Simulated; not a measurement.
# AlCCl (triplet): correlated methods under varied settings

What do other methods and options give for AlCCl (triplet) at this geometry, and how long do they take?

Computed with an electronic-structure code, Gaussian basis. Level: the settings change from run to run.

10 further runs of the same task are left out: 5 that didn't finish, 5 set aside as unsound or not needed. Runs told in other sessions of the task aren't counted.

## 1. The geometry

The geometry is a PBE0/def2-TZVP stationary point (not a proven minimum) of the parent state, kept for this charge and spin.

3 atoms, charge 0, spin multiplicity 3.

Atoms are counted from 1 here; the program's logs count them from 0.

Bond lengths: Al1–C2 1.911 Å, C2–Cl3 1.634 Å. Angles: Al1–C2–Cl3 147.4°.

## 2. BCCD on ROHF/6-31G

Contents of in.yaml:

```yaml
crystal:
  periodic: [false, false, false]
  atoms:
    - {symbol: Al, position_ang: [0.000000, -0.084423, 1.918457]}
    - {symbol: C, position_ang: [0.000000, 0.414488, 0.073585]}
    - {symbol: Cl, position_ang: [0.000000, -0.076169, -1.484972]}
basis:
  gaussian: {orbitals: 6-31G}
magnetization: {spin_polarized: false, initial_magnetization: 2}
correlation: {method: bccd, electrons: outside_noble_gas}
output: {forces: true}
```

Command:

```bash
$ dft run in.yaml --threads 1 --pin off --events-out ev --progress --plain --max-ram 2393MiB
```

Log:

```text
Functional definition: HF
  name "HF"
  cite "Fock, Z. Phys. 61, 126 (1930) doi:10.1007/BF01340294"
  parent pbe
  exchange = exact_x
  correlation = 0
408 factors; integrals over basis functions are off by at most 1.3e-4 eV
mean field evaluation 1: about -20110.5383 eV, gradient 8.3e0 eV
mean field evaluation 2: about -20110.5447 eV, gradient 8.3e0 eV
mean field evaluation 4: about -20111.6176 eV, gradient 2.6e0 eV
mean field evaluation 8: about -20111.7309 eV, gradient 2.3e-1 eV
mean field evaluation 16: about -20111.6963 eV, gradient 1.2e0 eV
mean field evaluation 32: about -20109.3209 eV, gradient 1.6e-2 eV
mean field evaluation 64: about -20108.9491 eV, gradient 4.4e0 eV
mean field evaluation 96: about -20107.3749 eV, gradient 2.7e-1 eV
mean field evaluation 128: about -20107.6142 eV, gradient 1.0e-1 eV
mean field evaluation 160: about -20108.6291 eV, gradient 9.9e0 eV
mean field evaluation 192: about -20107.3818 eV, gradient 4.7e-1 eV
mean field evaluation 224: about -20107.3752 eV, gradient 1.4e-1 eV
mean field evaluation 256: about -20107.6400 eV, gradient 7.5e-3 eV
mean field evaluation 288: about -20101.2459 eV, gradient 2.3e1 eV
mean field -20111.73214831 eV, -739.0925242288 hartree, gradient 7.1e-6 eV, S^2 2.000000; 5 other end points of the search recorded, 0 dependent functions left out
mean field evaluation 320: about -20111.4501 eV, gradient 4.3e0 eV
mean field evaluation 352: about -20109.7987 eV, gradient 2.2e-4 eV
determinant -20111.73214831 eV, -739.0925242288 hartree, with singles and doubles -20115.90271265 eV, -739.2457896413 hartree
determinant -20109.32100692 eV, -739.0039164169 hartree, with singles and doubles -20114.21787797 eV, -739.1838731087 hartree
11 core orbitals not correlated: weight in the atoms' cores, before any rotation towards them, 1.000 or more for the frozen orbitals, at most 0.000 for the correlated occupied ones
reference -20111.73214831 eV, -739.0925242288 hartree; 8, 6 occupied and 16, 18 virtual orbitals, 408 factors
second order -3.25070535 eV of doubles, -0.09791949 eV of singles
cycle   1  -4.15486379 eV  change    1.6e-2 eV  update   1.6e-2
cycle   2  -4.14912426 eV  change    5.7e-3 eV  update   6.2e-3
cycle   3  -4.14533841 eV  change    3.8e-3 eV  update   5.0e-3
cycle   4  -4.14418663 eV  change    1.2e-3 eV  update   3.5e-3
cycle   5  -4.14652404 eV  change   -2.3e-3 eV  update   2.0e-3
cycle   6  -4.14620096 eV  change    3.2e-4 eV  update   8.4e-4
cycle   7  -4.14638348 eV  change   -1.8e-4 eV  update   3.8e-4
cycle   8  -4.14650784 eV  change   -1.2e-4 eV  update   2.2e-4
cycle   9  -4.14652714 eV  change   -1.9e-5 eV  update   1.2e-4
cycle  10  -4.14656582 eV  change   -3.9e-5 eV  update   6.3e-5
cycle  11  -4.14657974 eV  change   -1.4e-5 eV  update   2.9e-5
cycle  12  -4.14658304 eV  change   -3.3e-6 eV  update   1.3e-5
cycle  13  -4.14658706 eV  change   -4.0e-6 eV  update   6.8e-6
cycle  14  -4.14658725 eV  change   -2.0e-7 eV  update   3.4e-6
cycle  15  -4.14658813 eV  change   -8.8e-7 eV  update   1.7e-6
the calculation of the forces begins
Total energy: -20115.87873644 eV, -739.2449085319 hartree
Atom 0 at     0.000000    -0.084423     1.918457 Å, force     0.000000    -0.187895     1.437419 eV/Å
Atom 1 at     0.000000     0.414488     0.073585 Å, force    -0.000000     1.368959     3.069314 eV/Å
Atom 2 at     0.000000    -0.076169    -1.484972 Å, force    -0.000000    -1.181064    -4.506733 eV/Å
Dipole moment:    -0.000000    -0.057890     0.060878 e Å
```

Run time: 3.3 s. Hardware: 1 thread of Arm Neoverse V1, shared host.

From the report: correlation -4.1466 eV; largest double amplitude 0.09.

## 3. CCSD(T) on ROHF/cc-pVDZ

Changes to in.yaml since step 2:

```diff
@@ -7,5 +7,5 @@
 basis:
-  gaussian: {orbitals: 6-31G}
+  gaussian: {orbitals: cc-pVDZ, fitting: {mean_field: def2-universal-jkfit}}
 magnetization: {spin_polarized: false, initial_magnetization: 2}
-correlation: {method: bccd, electrons: outside_noble_gas}
-output: {forces: true}
+correlation: {method: ccsd_t, electrons: valence}
+accuracy: high
```

Launched as before.

Log:

```text
Functional definition: HF
  name "HF"
  cite "Fock, Z. Phys. 61, 126 (1930) doi:10.1007/BF01340294"
  parent pbe
  exchange = exact_x
  correlation = 0
331 factors; integrals over basis functions are off by at most 5.0e-2 eV
mean field evaluation 1: about -20113.0180 eV, gradient 1.0e1 eV
mean field evaluation 2: about -20113.8718 eV, gradient 5.8e0 eV
mean field evaluation 4: about -20114.2160 eV, gradient 1.3e0 eV
mean field evaluation 8: about -20114.2551 eV, gradient 7.4e-7 eV
mean field evaluation 16: about -20108.5837 eV, gradient 2.3e1 eV
mean field evaluation 32: about -20111.9575 eV, gradient 1.1e0 eV
mean field evaluation 64: about -20111.8052 eV, gradient 1.5e0 eV
mean field evaluation 96: about -20110.0031 eV, gradient 2.4e-4 eV
mean field evaluation 128: about -20110.2850 eV, gradient 2.0e-1 eV
mean field evaluation 160: about -20109.6976 eV, gradient 4.2e0 eV
mean field evaluation 192: about -20114.2551 eV, gradient 1.4e-2 eV
mean field evaluation 224: about -20109.4205 eV, gradient 7.5e0 eV
mean field -20114.25507443 eV, -739.1852400537 hartree, gradient 2.7e-8 eV, S^2 2.000000; 6 other end points of the search recorded, 0 dependent functions left out
mean field evaluation 256: about -20114.5597 eV, gradient 1.2e-1 eV
mean field evaluation 288: about -20114.4848 eV, gradient 1.5e0 eV
determinant -20114.25507443 eV, -739.1852400537 hartree, with singles and doubles -20122.70894466 eV, -739.4959140541 hartree
determinant -20111.85601706 eV, -739.0970763214 hartree, with singles and doubles -20120.75252452 eV, -739.4240169402 hartree
11 core orbitals not correlated: weight in the atoms' cores, before any rotation towards them, 1.000 or more for the frozen orbitals, at most 0.000 for the correlated occupied ones
reference -20114.25507443 eV, -739.1852400537 hartree; 8, 6 occupied and 31, 33 virtual orbitals, 331 factors
second order -7.29988103 eV of doubles, -0.12953116 eV of singles
cycle   1  -8.45470351 eV  change   -8.3e-4 eV  update   4.2e-3
cycle   2  -8.45613866 eV  change   -1.4e-3 eV  update   3.4e-3
cycle   3  -8.45650912 eV  change   -3.7e-4 eV  update   2.1e-3
cycle   4  -8.45711454 eV  change   -6.1e-4 eV  update   9.4e-4
cycle   5  -8.45838983 eV  change   -1.3e-3 eV  update   3.0e-4
cycle   6  -8.45900267 eV  change   -6.1e-4 eV  update   1.2e-4
cycle   7  -8.45904380 eV  change   -4.1e-5 eV  update   6.3e-5
cycle   8  -8.45901182 eV  change    3.2e-5 eV  update   3.5e-5
cycle   9  -8.45901150 eV  change    3.1e-7 eV  update   1.4e-5
cycle  10  -8.45901046 eV  change    1.0e-6 eV  update   7.3e-6
cycle  11  -8.45901244 eV  change   -2.0e-6 eV  update   3.0e-6
cycle  12  -8.45901149 eV  change    9.5e-7 eV  update   1.3e-6
cycle  13  -8.45901092 eV  change    5.7e-7 eV  update   5.0e-7
cycle  14  -8.45901079 eV  change    1.3e-7 eV  update   2.4e-7
cycle  15  -8.45901084 eV  change   -5.4e-8 eV  update   1.5e-7
cycle  16  -8.45901084 eV  change   -1.2e-9 eV  update   9.4e-8
cycle  17  -8.45901083 eV  change    7.0e-9 eV  update   6.0e-8
cycle  18  -8.45901077 eV  change    6.0e-8 eV  update   4.2e-8
cycle  19  -8.45901086 eV  change   -8.8e-8 eV  update   1.1e-7
cycle  20  -8.45901086 eV  change   6.5e-10 eV  update   5.3e-8
cycle  21  -8.45901086 eV  change  -1.5e-10 eV  update   2.6e-8
cycle  22  -8.45901085 eV  change    6.3e-9 eV  update   1.3e-8
cycle  23  -8.45901085 eV  change  -2.1e-10 eV  update   6.6e-9
cycle  24  -8.45901085 eV  change    1.3e-9 eV  update   2.9e-9
cycle  25  -8.45901085 eV  change    1.1e-9 eV  update   1.5e-9
cycle  26  -8.45901085 eV  change   5.3e-10 eV  update  6.5e-10
perturbative correction -0.26532241 eV, -0.0097504189 hartree
Total energy: -20122.97940770 eV, -739.5058533876 hartree
```

It took 5.5 s on 1 thread of Arm Neoverse V1, shared host.

From the report: correlation -8.7243 eV; T1 0.038; largest double amplitude 0.09.

## 4. NEVPT2(10,6)/cc-pVDZ

Changes to in.yaml since step 3:

```diff
@@ -7,5 +7,5 @@
 basis:
-  gaussian: {orbitals: cc-pVDZ, fitting: {mean_field: def2-universal-jkfit}}
+  gaussian: {orbitals: cc-pVDZ}
 magnetization: {spin_polarized: false, initial_magnetization: 2}
-correlation: {method: ccsd_t, electrons: valence}
+correlation: {method: sc_nevpt2, electrons: outside_noble_gas, active_space: {window: {electrons: 10, orbitals: 6}}}
 accuracy: high
```

The command is unchanged.

Log:

```text
Functional definition: HF
  name "HF"
  cite "Fock, Z. Phys. 61, 126 (1930) doi:10.1007/BF01340294"
  parent pbe
  exchange = exact_x
  correlation = 0
1038 factors; integrals over basis functions are off by at most 3.9e-9 eV
mean field evaluation 1: about -20113.0145 eV, gradient 1.0e1 eV
mean field evaluation 2: about -20113.0194 eV, gradient 1.0e1 eV
mean field evaluation 4: about -20114.1069 eV, gradient 3.3e0 eV
mean field evaluation 8: about -20114.2546 eV, gradient 2.5e-1 eV
mean field evaluation 16: about -20111.5214 eV, gradient 5.7e0 eV
mean field evaluation 32: about -20111.8582 eV, gradient 3.6e-7 eV
mean field -20114.25708202 eV, -739.1853138310 hartree, gradient 2.3e-8 eV, S^2 2.000000; 6 other end points of the search recorded, 0 dependent functions left out
reference -20114.25708202 eV, -739.1853138310 hartree; 19, 17 occupied and 31, 33 virtual orbitals, 1038 factors
state -20114.28091859 eV, -739.1861898090 hartree
state -20114.28091859 eV, -739.1861898090 hartree; corrected -20121.17861458 eV, -739.4396754611 hartree
WARN: 2 active orbitals are nearly empty or full. The corrections depend on them more than the energy does, and are more stable in an active space without them
Total energy: -20121.17861458 eV, -739.4396754611 hartree
```

Wall time 4.9 s (1 thread of Arm Neoverse V1, shared host).

From the report: 16 determinants; active occupations 2.00, 2.00, 2.00, 2.00, 1.00, 1.00. The report marks this result as in doubt.

## 5. BCCD on UHF/6-31G*

Contents of in.yaml:

```yaml
crystal:
  periodic: [false, false, false]
  atoms:
    - {symbol: Al, position_ang: [0.000000, -0.084423, 1.918457]}
    - {symbol: C, position_ang: [0.000000, 0.414488, 0.073585]}
    - {symbol: Cl, position_ang: [0.000000, -0.076169, -1.484972]}
basis:
  gaussian: {orbitals: "6-31G*"}
magnetization: {spin_polarized: true, initial_magnetization: 2}
correlation: {method: bccd, electrons: valence}
scf: {lower_state_search: full}
output: {forces: true}
```

Same command.

Log:

```text
Functional definition: HF
  name "HF"
  cite "Fock, Z. Phys. 61, 126 (1930) doi:10.1007/BF01340294"
  parent pbe
  exchange = exact_x
  correlation = 0
475 factors; integrals over basis functions are off by at most 8.1e-4 eV
mean field evaluation 1: about -20111.9618 eV, gradient 9.7e0 eV
mean field evaluation 2: about -20112.0011 eV, gradient 9.8e0 eV
mean field evaluation 4: about -20113.2962 eV, gradient 2.7e0 eV
mean field evaluation 8: about -20113.5224 eV, gradient 3.5e-1 eV
mean field evaluation 16: about -20113.5390 eV, gradient 8.6e-6 eV
mean field evaluation 32: about -20113.5382 eV, gradient 7.7e-2 eV
mean field evaluation 64: about -20113.1055 eV, gradient 3.2e0 eV
mean field evaluation 96: about -20113.4238 eV, gradient 9.7e-1 eV
mean field evaluation 128: about -20109.3819 eV, gradient 1.7e-1 eV
mean field evaluation 160: about -20082.4249 eV, gradient 5.6e1 eV
mean field evaluation 192: about -20113.5390 eV, gradient 2.4e-2 eV
mean field evaluation 224: about -20111.1979 eV, gradient 1.9e-1 eV
mean field evaluation 256: about -20110.9529 eV, gradient 3.0e-3 eV
mean field evaluation 288: about -20110.8150 eV, gradient 4.2e0 eV
mean field evaluation 320: about -20113.5390 eV, gradient 1.0e-3 eV
mean field evaluation 352: about -20111.1992 eV, gradient 1.1e-1 eV
mean field evaluation 384: about -20105.3496 eV, gradient 1.2e1 eV
mean field evaluation 416: about -20110.0305 eV, gradient 1.7e-4 eV
mean field evaluation 448: about -20111.5977 eV, gradient 1.3e-1 eV
mean field evaluation 480: about -20111.5410 eV, gradient 3.0e-3 eV
mean field -20113.53904959 eV, -739.1589266260 hartree, gradient 2.9e-6 eV, S^2 2.191134; 17 other end points of the search recorded, 0 dependent functions left out
determinant -20113.53904959 eV, -739.1589266260 hartree, with singles and doubles -20121.46160422 eV, -739.4500751387 hartree
determinant -20111.60991756 eV, -739.0880323316 hartree, with singles and doubles -20119.82652725 eV, -739.3899871683 hartree
determinant -20111.54098042 eV, -739.0854989382 hartree, with singles and doubles -20120.65819537 eV, -739.4205504078 hartree
determinant -20111.26895580 eV, -739.0755022179 hartree, with singles and doubles -20119.40530396 eV, -739.3745074979 hartree
determinant -20111.19951383 eV, -739.0729502727 hartree, with singles and doubles -20119.15422845 eV, -739.3652806429 hartree
determinant -20110.95286316 eV, -739.0638860275 hartree, with singles and doubles -20119.49449330 eV, -739.3777851456 hartree
determinant -20110.72295058 eV, -739.0554368961 hartree, with singles and doubles -20118.10479093 eV, -739.3267145254 hartree
11 core orbitals not correlated: weight in the atoms' cores, before any rotation towards them, 1.000 or more for the frozen orbitals, at most 0.000 for the correlated occupied ones
reference -20113.53904959 eV, -739.1589266260 hartree; 8, 6 occupied and 34, 36 virtual orbitals, 475 factors
second order -6.82430718 eV of doubles, -0.00000000 eV of singles
cycle   1  -7.91332840 eV  change    9.2e-3 eV  update   1.8e-2
cycle   2  -7.90815825 eV  change    5.2e-3 eV  update   8.0e-3
cycle   3  -7.89986107 eV  change    8.3e-3 eV  update   5.4e-3
cycle   4  -7.89868215 eV  change    1.2e-3 eV  update   2.7e-3
cycle   5  -7.90145474 eV  change   -2.8e-3 eV  update   1.3e-3
cycle   6  -7.90173227 eV  change   -2.8e-4 eV  update   5.0e-4
cycle   7  -7.90190516 eV  change   -1.7e-4 eV  update   2.0e-4
cycle   8  -7.90198542 eV  change   -8.0e-5 eV  update   9.8e-5
cycle   9  -7.90200331 eV  change   -1.8e-5 eV  update   5.5e-5
cycle  10  -7.90200654 eV  change   -3.2e-6 eV  update   2.7e-5
cycle  11  -7.90200816 eV  change   -1.6e-6 eV  update   1.2e-5
cycle  12  -7.90200622 eV  change    1.9e-6 eV  update   7.0e-6
cycle  13  -7.90200616 eV  change    5.6e-8 eV  update   4.2e-6
cycle  14  -7.90200651 eV  change   -3.5e-7 eV  update   2.6e-6
cycle  15  -7.90200613 eV  change    3.9e-7 eV  update   1.6e-6
cycle  16  -7.90200670 eV  change   -5.8e-7 eV  update   9.4e-7
cycle  17  -7.90200613 eV  change    5.7e-7 eV  update   5.7e-7
cycle  18  -7.90200605 eV  change    8.5e-8 eV  update   3.2e-7
the calculation of the forces begins
Total energy: -20121.44105564 eV, -739.4493199921 hartree
Atom 0 at     0.000000    -0.084423     1.918457 Å, force     0.000000    -0.059850     0.730762 eV/Å
Atom 1 at     0.000000     0.414488     0.073585 Å, force    -0.000000     0.357352     0.732259 eV/Å
Atom 2 at     0.000000    -0.076169    -1.484972 Å, force     0.000000    -0.297501    -1.463021 eV/Å
Dipole moment:    -0.000000    -0.048810    -0.027867 e Å
```

It took 15 s on 1 thread of Arm Neoverse V1, shared host.

From the report: ⟨S²⟩ of the determinant 2.191 (pure triplet: 2.00); correlation -7.9020 eV; largest double amplitude 0.09.

## 6. CCSD on UHF/cc-pVDZ

Contents of in.yaml:

```yaml
crystal:
  periodic: [false, false, false]
  atoms:
    - {symbol: Al, position_ang: [0.000000, -0.084423, 1.918457]}
    - {symbol: C, position_ang: [0.000000, 0.414488, 0.073585]}
    - {symbol: Cl, position_ang: [0.000000, -0.076169, -1.484972]}
basis:
  gaussian: {orbitals: cc-pVDZ}
magnetization: {spin_polarized: true, initial_magnetization: 2}
correlation: {method: ccsd, electrons: all, diis_vectors: 12}
accuracy: high
scf: {omitted_lower_state_checks: [cluster_reference]}
```

The command is unchanged.

Log:

```text
Functional definition: HF
  name "HF"
  cite "Fock, Z. Phys. 61, 126 (1930) doi:10.1007/BF01340294"
  parent pbe
  exchange = exact_x
  correlation = 0
these checks for a lower state are left out or cut short: cluster_reference
1038 factors; integrals over basis functions are off by at most 3.9e-9 eV
mean field evaluation 1: about -20112.9829 eV, gradient 9.8e0 eV
mean field evaluation 2: about -20112.9880 eV, gradient 9.8e0 eV
mean field evaluation 4: about -20114.3038 eV, gradient 2.7e0 eV
mean field evaluation 8: about -20114.5513 eV, gradient 2.4e-1 eV
mean field evaluation 16: about -20114.5633 eV, gradient 4.3e-7 eV
mean field evaluation 32: about -20112.6464 eV, gradient 6.3e0 eV
mean field -20114.56330630 eV, -739.1965673657 hartree, gradient 1.5e-8 eV, S^2 2.203223; 7 other end points of the search recorded, 0 dependent functions left out
reference -20114.56330630 eV, -739.1965673657 hartree; 19, 17 occupied and 31, 33 virtual orbitals, 1038 factors
second order -7.39994605 eV of doubles, -0.00000000 eV of singles
cycle   1  -7.98050479 eV  change   -5.8e-1 eV  update   9.7e-2
cycle   2  -8.32482236 eV  change   -3.4e-1 eV  update   4.9e-2
cycle   3  -8.45142777 eV  change   -1.3e-1 eV  update   3.3e-2
cycle   4  -8.46941781 eV  change   -1.8e-2 eV  update   1.8e-2
cycle   5  -8.48159421 eV  change   -1.2e-2 eV  update   7.1e-3
cycle   6  -8.48636294 eV  change   -4.8e-3 eV  update   3.4e-3
cycle   7  -8.48662174 eV  change   -2.6e-4 eV  update   1.5e-3
cycle   8  -8.48706147 eV  change   -4.4e-4 eV  update   7.3e-4
cycle   9  -8.48729486 eV  change   -2.3e-4 eV  update   3.4e-4
cycle  10  -8.48719754 eV  change    9.7e-5 eV  update   1.5e-4
cycle  11  -8.48720347 eV  change   -5.9e-6 eV  update   8.0e-5
cycle  12  -8.48725259 eV  change   -4.9e-5 eV  update   4.2e-5
cycle  13  -8.48723317 eV  change    1.9e-5 eV  update   2.0e-5
cycle  14  -8.48723906 eV  change   -5.9e-6 eV  update   9.9e-6
cycle  15  -8.48723945 eV  change   -3.9e-7 eV  update   6.0e-6
cycle  16  -8.48724062 eV  change   -1.2e-6 eV  update   3.7e-6
cycle  17  -8.48723938 eV  change    1.2e-6 eV  update   2.2e-6
cycle  18  -8.48723798 eV  change    1.4e-6 eV  update   9.7e-7
cycle  19  -8.48723865 eV  change   -6.7e-7 eV  update   4.3e-7
cycle  20  -8.48723876 eV  change   -1.1e-7 eV  update   1.9e-7
cycle  21  -8.48723878 eV  change   -1.7e-8 eV  update   8.7e-8
cycle  22  -8.48723876 eV  change    1.5e-8 eV  update   4.6e-8
cycle  23  -8.48723874 eV  change    1.9e-8 eV  update   1.0e-7
cycle  24  -8.48723876 eV  change   -2.1e-8 eV  update   3.7e-8
cycle  25  -8.48723877 eV  change   -9.8e-9 eV  update   1.3e-8
cycle  26  -8.48723878 eV  change   -7.6e-9 eV  update   5.6e-9
cycle  27  -8.48723878 eV  change   -3.2e-9 eV  update   2.5e-9
cycle  28  -8.48723879 eV  change   -1.2e-9 eV  update   1.2e-9
Total energy: -20123.05054508 eV, -739.5084676383 hartree
Checks for a lower state left out: cluster_reference
```

Wall time 13 s (1 thread of Arm Neoverse V1, shared host); peak memory 0.28 GiB.

From the report: ⟨S²⟩ of the determinant 2.203 (pure triplet: 2.00); correlation -8.4872 eV; T1 0.027; largest double amplitude 0.09.

## 7. The runs in one table

Where basis and cores are those of an earlier UCCSDT(Q)/cc-pVDZ run (-20123.0436 eV), and the records show the same count of frozen orbitals and kind of state, the miss against it is given; a blank cell means that this couldn't be shown. † marks a result that the program doubts.

```
                  level         correlated  functions  energy (eV)  from UCCSDT(Q) (meV)   time
     BCCD on ROHF/6-31G  outside noble gas         35  -20115.8787                        3.3 s
CCSD(T) on ROHF/cc-pVDZ            valence         50  -20122.9794                  64.2  5.5 s
 NEVPT2(10,6)/cc-pVDZ †  outside noble gas         50  -20121.1786                1865.0  4.9 s
     BCCD on UHF/6-31G*            valence         53  -20121.4411                         15 s
    CCSD on UHF/cc-pVDZ                all         50  -20123.0505                         13 s
```

## 8. Summary of results

| quantity | value |
| --- | --- |
| runs | 5 |
| quickest | BCCD on ROHF/6-31G, 3.3 s |
| slowest | BCCD on UHF/6-31G*, 15 s |

Total energies in different bases, with other cores or another treatment of relativity can't be set against each other. BCCD on UHF/6-31G* took 4 times as long as BCCD on ROHF/6-31G; the jobs differ in more than the method. Among the correlated runs with a miss given, it spans +64 to +1865 meV.
